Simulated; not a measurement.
In DFT-PBE with PAW potentials, TaSi2 in the hexagonal phase (P6_422; Ta on 3c, Si on 6i) relaxes to a = 4.807 Å, c = 6.596 Å. Against the elements it lies at -46 kJ/mol-atom, with no fitted shifts.

Electronic character: metallic (no gap).

Measured, for comparison: ΔH_f (eV/atom) -0.48 [room temperature; 298 K; as given in Amanda Wang, Ryan Kingsbury, Matthew McDermott et al., Scientific Reports (2021), doi:10.1038/s41598-021-94550-5] against -0.48. The calculation is for a static lattice.

The first step of the workflow began from a Materials Project structure, measured or hypothetical; the Crystallography Open Database files this formula in space group No. 181, but the cells were not matched. Whether it is the stable phase at ambient conditions was not checked. The PBE relaxation kept the symmetry of its start; whether a distortion lowers the energy is not shown. The run is not spin-polarised. The references are the lowest solids computed at this level, not always the standard phases. Scalar-relativistic: spin–orbit coupling is off unless named, which matters more the heavier the elements.

Potentials: the earlier of the program's two PAW sets.
